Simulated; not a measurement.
# AlSiH₂ (quartet): one geometry, many settings

What do other methods and options give for AlSiH₂ (quartet) at this geometry, and how long do they take?

The runs use an electronic-structure code, Gaussian basis; the settings change from run to run.

17 further runs of the same task are left out: 4 that didn't finish, 13 set aside as unsound or not needed. Runs told in other sessions of the task aren't counted.

### Step 1. What is computed

The geometry is a PBE0/def2-TZVP stationary point (not a proven minimum).

4 atoms, charge 0, spin multiplicity 4.

Atoms are counted from 1 here; the program's logs count them from 0.

Bond lengths: Si1–Al2 2.409 Å, Al2–H3 1.583 Å, Al2–H4 1.583 Å. Angles: Si1–Al2–H3 117.4°, Si1–Al2–H4 117.4°, H3–Al2–H4 125.2°.

### Step 2. HF (ROHF)/6-31G

Contents of in.yaml:

```yaml
crystal:
  periodic: [false, false, false]
  atoms:
    - {symbol: Si, position_ang: [0.000000, 0.000000, 1.249328]}
    - {symbol: Al, position_ang: [0.000000, 0.000000, -1.159384]}
    - {symbol: H, position_ang: [0.000000, 1.405470, -1.888034]}
    - {symbol: H, position_ang: [0.000000, -1.405470, -1.888034]}
basis:
  gaussian: {orbitals: 6-31G}
magnetization: {spin_polarized: false, initial_magnetization: 3}
hamiltonian: {xc: hf}
scf: {lower_state_search: off}
output: {orbitals: {seedname: orbitals}}
```

Launch:

```
$ dft run in.yaml --threads 1 --pin off --events-out ev --progress --plain --max-ram 2393MiB
```

Output:

```text
Functional definition: HF
  name "HF"
  cite "Fock, Z. Phys. 61, 126 (1930) doi:10.1007/BF01340294"
  parent pbe
  exchange = exact_x
  correlation = 0
these checks for a lower state are left out or cut short: stability, starts, cluster_reference, orbital_swaps, neighbouring_geometries, increment
342 factors; integrals over basis functions are off by at most 1.5e-4 eV
mean field evaluation 1: about -14471.7570 eV, gradient 7.2e0 eV
mean field evaluation 2: about -14471.7610 eV, gradient 7.2e0 eV
mean field evaluation 4: about -14472.7338 eV, gradient 1.1e0 eV
mean field evaluation 8: about -14472.7979 eV, gradient 2.0e-3 eV
mean field -14472.79788684 eV, -531.8655123267 hartree, gradient 9.9e-6 eV, S^2 3.750000; 0 other end points of the search recorded, 0 dependent functions left out
reference -14472.79788684 eV, -531.8655123267 hartree; 16, 13 occupied and 14, 17 virtual orbitals, 342 factors
Total energy: -14472.79788684 eV, -531.8655123267 hartree
Checks for a lower state left out: stability, starts, cluster_reference, orbital_swaps, neighbouring_geometries, increment
```

It took 0.3 s on 1 thread of Arm Neoverse V1, shared host.

### Step 3. NEVPT4(SD)(3,4)/6-31G

in.yaml, as its differences from that of step 2:

```diff
@@ -10,4 +10,2 @@
 magnetization: {spin_polarized: false, initial_magnetization: 3}
-hamiltonian: {xc: hf}
-scf: {lower_state_search: off}
-output: {orbitals: {seedname: orbitals}}
+correlation: {method: fic_nevpt4_sd, electrons: outside_noble_gas, active_space: {window: {electrons: 3, orbitals: 4}}}
```

Launched as before.

Output:

```text
Functional definition: HF
  name "HF"
  cite "Fock, Z. Phys. 61, 126 (1930) doi:10.1007/BF01340294"
  parent pbe
  exchange = exact_x
  correlation = 0
342 factors; integrals over basis functions are off by at most 1.5e-4 eV
mean field evaluation 1: about -14471.7570 eV, gradient 7.2e0 eV
mean field evaluation 2: about -14471.7610 eV, gradient 7.2e0 eV
mean field evaluation 4: about -14472.7338 eV, gradient 1.1e0 eV
mean field evaluation 8: about -14472.7979 eV, gradient 2.0e-3 eV
mean field -14472.79788684 eV, -531.8655123267 hartree, gradient 9.9e-6 eV, S^2 3.750000; 0 other end points of the search recorded, 0 dependent functions left out
reference -14472.79788684 eV, -531.8655123267 hartree; 16, 13 occupied and 14, 17 virtual orbitals, 342 factors
state -14472.79788684 eV, -531.8655123267 hartree
state -14472.79788684 eV, -531.8655123267 hartree; corrected -14474.76660476 eV, -531.9378613757 hartree
WARN: 1 active orbitals are nearly empty or full. The corrections depend on them more than the energy does, and are more stable in an active space without them
Total energy: -14474.76660476 eV, -531.9378613757 hartree
```

Run time: 0.75 s. Hardware: 1 thread of Arm Neoverse V1, shared host.

From the report: 2 determinants; active occupations 1.00, 1.00, 1.00, 0.00. The report marks this result as in doubt.

### Step 4. BCCD on ROHF/6-31G

in.yaml, as its differences from that of step 3:

```diff
@@ -8,4 +8,4 @@
 basis:
-  gaussian: {orbitals: 6-31G}
+  gaussian: {orbitals: 6-31G, fitting: {mean_field: def2-universal-jkfit}}
 magnetization: {spin_polarized: false, initial_magnetization: 3}
-correlation: {method: fic_nevpt4_sd, electrons: outside_noble_gas, active_space: {window: {electrons: 3, orbitals: 4}}}
+correlation: {method: bccd, electrons: all, diis_vectors: 1}
```

The command is unchanged.

Output, cut to the lines that bear on the results:

```text
Functional definition: HF
  name "HF"
  cite "Fock, Z. Phys. 61, 126 (1930) doi:10.1007/BF01340294"
  parent pbe
[...]
292 factors; integrals over basis functions are off by at most 9.7e-2 eV
[...]
mean field -14472.79797405 eV, -531.8655155317 hartree, gradient 1.1e-6 eV, S^2 3.750000; 1 other end points of the search recorded, 0 dependent functions left out
[...]
determinant -14472.79797405 eV, -531.8655155317 hartree, with singles and doubles -14475.01075249 eV, -531.9468336395 hartree
determinant -14469.73506389 eV, -531.7529556593 hartree, with singles and doubles -14472.16086211 eV, -531.8421020995 hartree
reference -14472.79797405 eV, -531.8655155317 hartree; 16, 13 occupied and 14, 17 virtual orbitals, 292 factors
second order -1.60640961 eV of doubles, -0.01047727 eV of singles
cycle   1  -2.21164164 eV  change    1.1e-3 eV  update   6.3e-3
[...]
cycle   8  -2.20867873 eV  change   -1.1e-5 eV  update   2.2e-5
Total energy: -14475.00665278 eV, -531.9466829779 hartree
```

It took 1.6 s on 1 thread of Arm Neoverse V1, shared host.

From the report: correlation -2.2087 eV; largest double amplitude 0.06.

### Step 5. CCSD on ROHF/6-31G

in.yaml, as its differences from that of step 4:

```diff
@@ -8,4 +8,5 @@
 basis:
-  gaussian: {orbitals: 6-31G, fitting: {mean_field: def2-universal-jkfit}}
+  gaussian: {orbitals: 6-31G}
 magnetization: {spin_polarized: false, initial_magnetization: 3}
-correlation: {method: bccd, electrons: all, diis_vectors: 1}
+correlation: {method: ccsd, electrons: outside_noble_gas}
+accuracy: high
```

Launched as before.

Output, cut to the lines that bear on the results:

```text
Functional definition: HF
  name "HF"
  cite "Fock, Z. Phys. 61, 126 (1930) doi:10.1007/BF01340294"
  parent pbe
[...]
655 factors; integrals over basis functions are off by at most 3.1e-9 eV
[...]
mean field -14472.79800314 eV, -531.8655166007 hartree, gradient 1.5e-8 eV, S^2 3.750000; 1 other end points of the search recorded, 0 dependent functions left out
determinant -14472.79800314 eV, -531.8655166007 hartree, with singles and doubles -14474.83224241 eV, -531.9402735148 hartree
determinant -14469.73521343 eV, -531.7529611548 hartree, with singles and doubles -14471.98245118 eV, -531.8355456190 hartree
10 core orbitals not correlated: weight in the atoms' cores, before any rotation towards them, 1.000 or more for the frozen orbitals, at most 0.000 for the correlated occupied ones
reference -14472.79800314 eV, -531.8655166007 hartree; 6, 3 occupied and 14, 17 virtual orbitals, 655 factors
second order -1.41976157 eV of doubles, -0.01037197 eV of singles
cycle   1  -2.03416531 eV  change    7.4e-5 eV  update   3.7e-4
[...]
cycle  17  -2.03410845 eV  change   1.8e-10 eV  update  4.0e-10
Total energy: -14474.83211159 eV, -531.9402687074 hartree
```

It took 1.2 s on 1 thread of Arm Neoverse V1, shared host.

From the report: correlation -2.0341 eV; T1 0.025; largest double amplitude 0.06.

### Step 6. CASCI(5,4)/6-31G

in.yaml, as its differences from that of step 5:

```diff
@@ -10,3 +10,4 @@
 magnetization: {spin_polarized: false, initial_magnetization: 3}
-correlation: {method: ccsd, electrons: outside_noble_gas}
-accuracy: high
+correlation: {active_space: {window: {electrons: 5, orbitals: 4}, fixed_orbitals: true, states: [{multiplicity: 4, weights: [1, 1, 0.5, 1]}], root: 1}}
+scf: {lower_state_search: light}
+output: {forces: true}
```

Same command.

Output, cut to the lines that bear on the results:

```text
Functional definition: HF
  name "HF"
  cite "Fock, Z. Phys. 61, 126 (1930) doi:10.1007/BF01340294"
  parent pbe
[...]
618 factors; integrals over basis functions are off by at most 1.6e-7 eV
[...]
mean field -14472.79800312 eV, -531.8655165997 hartree, gradient 1.3e-6 eV, S^2 3.750000; 0 other end points of the search recorded, 0 dependent functions left out
reference -14472.79800312 eV, -531.8655165997 hartree; 16, 13 occupied and 14, 17 virtual orbitals, 618 factors
state -14472.79800312 eV, -531.8655165997 hartree
state -14464.52454832 eV, -531.5614727437 hartree
state -14463.51441786 eV, -531.5243511340 hartree
state -14462.51269338 eV, -531.4875384387 hartree
[...]
Total energy: -14464.52454832 eV, -531.5614727437 hartree
Atom 0 at     0.000000     0.000000     1.249328 Å, force     0.000000    -0.000000     0.388129 eV/Å
Atom 1 at     0.000000     0.000000    -1.159384 Å, force    -0.000000     0.000000     3.952512 eV/Å
Atom 2 at     0.000000     1.405470    -1.888034 Å, force     0.000000     1.197577    -2.170321 eV/Å
Atom 3 at     0.000000    -1.405470    -1.888034 Å, force     0.000000    -1.197577    -2.170321 eV/Å
Dipole moment:    -0.000000     0.000000    -1.983224 e Å
```

Run time: 0.99 s. Hardware: 1 thread of Arm Neoverse V1, shared host.

From the report: 2 determinants; active occupations (of the averaged states) 1.29, 1.29, 1.29, 1.14.

### Step 7. CCSDT/STO-3G

Contents of in.yaml:

```yaml
crystal:
  periodic: [false, false, false]
  atoms:
    - {symbol: Si, position_ang: [0.000000, 0.000000, 1.249328]}
    - {symbol: Al, position_ang: [0.000000, 0.000000, -1.159384]}
    - {symbol: H, position_ang: [0.000000, 1.405470, -1.888034]}
    - {symbol: H, position_ang: [0.000000, -1.405470, -1.888034]}
basis:
  gaussian: {orbitals: STO-3G}
magnetization: {spin_polarized: true, initial_magnetization: 3}
hamiltonian: {xc: {name: PBE0}, pseudopotentials: {relativity: none}}
correlation: {method: ccsdt, electrons: valence}
scf: {lower_state_search: off}
output: {forces: true}
```

Launched as before.

Output, cut to the lines that bear on the results:

```text
Functional definition: PBE0
  name "PBE0"
  cite "Adamo & Barone, J. Chem. Phys. 110, 6158 (1999) doi:10.1063/1.478522"
  cite "Perdew, Burke & Ernzerhof, Phys. Rev. Lett. 77, 3865 (1996) doi:10.1103/PhysRevLett.77.3865"
  parent pbe
[...]
332 factors; integrals over basis functions are off by at most 2.5e-8 eV
[...]
mean field -14324.12770467 eV, -526.4019839042 hartree, gradient 1.1e-6 eV, S^2 3.750190; 0 other end points of the search recorded, 0 dependent functions left out
10 core orbitals not correlated: weight in the atoms' cores, before any rotation towards them, 0.999 or more for the frozen orbitals, at most 0.000 for the correlated occupied ones
reference -14302.64732828 eV, -525.6125946318 hartree; 6, 3 occupied and 4, 7 virtual orbitals, 332 factors
second order -1.19276963 eV of doubles, -0.15583780 eV of singles
cycle   1  -1.63758545 eV  change   -2.9e-1 eV  update   6.5e-2
[...]
cycle  13  -1.89902093 eV  change   -3.5e-7 eV  update   7.1e-7
[...]
Total energy: -14304.54634921 eV, -525.6823823639 hartree
Atom 0 at     0.000000     0.000000     1.249328 Å, force     0.000000    -0.000000    -2.189917 eV/Å
Atom 1 at     0.000000     0.000000    -1.159384 Å, force    -0.000000     0.000000     1.244693 eV/Å
Atom 2 at     0.000000     1.405470    -1.888034 Å, force    -0.000000    -1.400794     0.472612 eV/Å
Atom 3 at     0.000000    -1.405470    -1.888034 Å, force     0.000000     1.400794     0.472612 eV/Å
Dipole moment:    -0.000000    -0.000000     0.013628 e Å
Checks for a lower state left out: starts, cluster_reference, orbital_swaps, neighbouring_geometries, increment
```

It took 2.2 s on 1 thread of Arm Neoverse V1, shared host.

From the report: ⟨S²⟩ of the determinant 3.750 (pure quartet: 3.75); correlation -1.8990 eV; T1 0.031; largest double amplitude 0.07. The orbitals are Kohn-Sham ones, so correlation energy and T1 don't compare with those on Hartree-Fock orbitals.

### Step 8. MP2 on UHF/def2-SVP

Contents of in.yaml:

```yaml
crystal:
  periodic: [false, false, false]
  atoms:
    - {symbol: Si, position_ang: [0.000000, 0.000000, 1.249328]}
    - {symbol: Al, position_ang: [0.000000, 0.000000, -1.159384]}
    - {symbol: H, position_ang: [0.000000, 1.405470, -1.888034]}
    - {symbol: H, position_ang: [0.000000, -1.405470, -1.888034]}
basis:
  gaussian: {orbitals: def2-SVP}
magnetization: {spin_polarized: true, initial_magnetization: 3}
correlation: {method: mp2, electrons: all}
accuracy: high
```

Same command.

Output:

```text
Functional definition: HF
  name "HF"
  cite "Fock, Z. Phys. 61, 126 (1930) doi:10.1007/BF01340294"
  parent pbe
  exchange = exact_x
  correlation = 0
837 factors; integrals over basis functions are off by at most 3.7e-9 eV
mean field evaluation 1: about -14468.8901 eV, gradient 6.9e0 eV
mean field evaluation 2: about -14468.8937 eV, gradient 6.9e0 eV
mean field evaluation 4: about -14469.7649 eV, gradient 9.7e-1 eV
mean field evaluation 8: about -14469.8404 eV, gradient 3.7e-2 eV
mean field evaluation 16: about -14469.8401 eV, gradient 2.3e-8 eV
mean field -14469.84012490 eV, -531.7568165801 hartree, gradient 2.3e-8 eV, S^2 3.752269; 0 other end points of the search recorded, 0 dependent functions left out
reference -14469.84012490 eV, -531.7568165801 hartree; 16, 13 occupied and 30, 33 virtual orbitals, 837 factors
second order -3.49811985 eV of doubles, -0.00000000 eV of singles
Total energy: -14473.33824475 eV, -531.8853701136 hartree
```

Run time: 0.69 s. Hardware: 1 thread of Arm Neoverse V1, shared host.

From the report: ⟨S²⟩ of the determinant 3.752 (pure quartet: 3.75).

### Step 9. BCCD(T)/6-31G

in.yaml, as its differences from that of step 8:

```diff
@@ -8,5 +8,6 @@
 basis:
-  gaussian: {orbitals: def2-SVP}
+  gaussian: {orbitals: 6-31G}
 magnetization: {spin_polarized: true, initial_magnetization: 3}
-correlation: {method: mp2, electrons: all}
-accuracy: high
+hamiltonian: {xc: {name: PBE}}
+correlation: {method: bccd_t, electrons: outside_noble_gas}
+output: {forces: true}
```

Launched as before.

Output, cut to the lines that bear on the results:

```text
Functional definition: PBE
  name "PBE"
  cite "Perdew, Burke & Ernzerhof, Phys. Rev. Lett. 77, 3865 (1996) doi:10.1103/PhysRevLett.77.3865"
  parent pbe
[...]
342 factors; integrals over basis functions are off by at most 1.5e-4 eV
[...]
mean field -14494.19391918 eV, -532.6518020125 hartree, gradient 6.8e-6 eV, S^2 3.750356; 0 other end points of the search recorded, 0 dependent functions left out
10 core orbitals not correlated: weight in the atoms' cores, before any rotation towards them, 1.000 or more for the frozen orbitals, at most 0.000 for the correlated occupied ones
reference -14472.26485117 eV, -531.8459236269 hartree; 6, 3 occupied and 14, 17 virtual orbitals, 342 factors
second order -1.65014902 eV of doubles, -0.23929157 eV of singles
cycle   1  -2.26120590 eV  change   -3.8e-1 eV  update   6.3e-2
[...]
cycle  12  -2.43615285 eV  change   -4.3e-7 eV  update   8.6e-7
perturbative correction -0.04368200 eV, -0.0016052837 hartree
[...]
Total energy: -14474.74468601 eV, -531.9370558765 hartree
Atom 0 at     0.000000     0.000000     1.249328 Å, force     0.000000     0.000000     0.581422 eV/Å
Atom 1 at     0.000000     0.000000    -1.159384 Å, force    -0.000000    -0.000000    -0.067704 eV/Å
Atom 2 at     0.000000     1.405470    -1.888034 Å, force     0.000000     0.432494    -0.256859 eV/Å
Atom 3 at     0.000000    -1.405470    -1.888034 Å, force     0.000000    -0.432494    -0.256859 eV/Å
Dipole moment:    -0.000000     0.000000    -0.115333 e Å
```

Run time: 2.8 s. Hardware: 1 thread of Arm Neoverse V1, shared host.

From the report: ⟨S²⟩ of the determinant 3.750 (pure quartet: 3.75); correlation -2.4798 eV; largest double amplitude 0.06.

### Step 10. CASCI(7,5)/6-31G

in.yaml, as its differences from that of step 9:

```diff
@@ -9,5 +9,4 @@
   gaussian: {orbitals: 6-31G}
-magnetization: {spin_polarized: true, initial_magnetization: 3}
-hamiltonian: {xc: {name: PBE}}
-correlation: {method: bccd_t, electrons: outside_noble_gas}
-output: {forces: true}
+magnetization: {spin_polarized: false, initial_magnetization: 3}
+correlation: {active_space: {window: {electrons: 7, orbitals: 5}, fixed_orbitals: true}}
+accuracy: high
```

Launched as before.

Output:

```text
Functional definition: HF
  name "HF"
  cite "Fock, Z. Phys. 61, 126 (1930) doi:10.1007/BF01340294"
  parent pbe
  exchange = exact_x
  correlation = 0
655 factors; integrals over basis functions are off by at most 3.1e-9 eV
mean field evaluation 1: about -14471.7562 eV, gradient 7.2e0 eV
mean field evaluation 2: about -14471.7608 eV, gradient 7.2e0 eV
mean field evaluation 4: about -14472.7339 eV, gradient 1.1e0 eV
mean field evaluation 8: about -14472.7980 eV, gradient 2.1e-3 eV
mean field evaluation 16: about -14472.7980 eV, gradient 1.5e-8 eV
mean field -14472.79800314 eV, -531.8655166007 hartree, gradient 1.5e-8 eV, S^2 3.750000; 0 other end points of the search recorded, 0 dependent functions left out
reference -14472.79800314 eV, -531.8655166007 hartree; 16, 13 occupied and 14, 17 virtual orbitals, 655 factors
state -14472.79834040 eV, -531.8655289947 hartree
Total energy: -14472.79834040 eV, -531.8655289947 hartree
```

Run time: 0.66 s. Hardware: 1 thread of Arm Neoverse V1, shared host.

From the report: 4 determinants; active occupations 2.00, 2.00, 1.00, 1.00, 1.00.

### Step 11. The runs in one table

Where basis and cores are those of an earlier FCI/6-31G run (-14474.8923 eV), and the records show the same count of frozen orbitals and kind of state, the miss against it is given; a blank cell means that this couldn't be shown. † marks a result that the program doubts.

```tsv
level	correlated	functions	energy (eV)	from FCI (meV)	time
HF (ROHF)/6-31G		30	-14472.7979	2094.4	0.3 s
NEVPT4(SD)(3,4)/6-31G †	outside noble gas	30	-14474.7666	125.7	0.75 s
BCCD on ROHF/6-31G	all	30	-14475.0067		1.6 s
CCSD on ROHF/6-31G	outside noble gas	30	-14474.8321	60.2	1.2 s
CASCI(5,4)/6-31G (excited root 1 of an average)		30	-14464.5245		0.99 s
CCSDT/STO-3G (on PBE0 orbitals)	valence	20	-14304.5463		2.2 s
MP2 on UHF/def2-SVP	all	46	-14473.3382		0.69 s
BCCD(T)/6-31G (on PBE orbitals)	outside noble gas	30	-14474.7447	147.6	2.8 s
CASCI(7,5)/6-31G		30	-14472.7983	2093.9	0.66 s
```

### Step 12. What came out

| quantity | value |
| --- | --- |
| runs | 9 |
| quickest | HF (ROHF)/6-31G, 0.3 s |
| slowest | BCCD(T)/6-31G (on PBE orbitals), 2.8 s |

**Reading.** Total energies in different bases, with other cores or another treatment of relativity can't be set against each other. BCCD(T)/6-31G (on PBE orbitals) took 9 times as long as HF (ROHF)/6-31G; the jobs differ in more than the method. Among the correlated runs with a miss given, it spans +60 to +148 meV. Hartree-Fock, CASSCF and CASCI lack dynamic correlation by design. Cores frozen from Kohn-Sham orbitals shift the total energy.
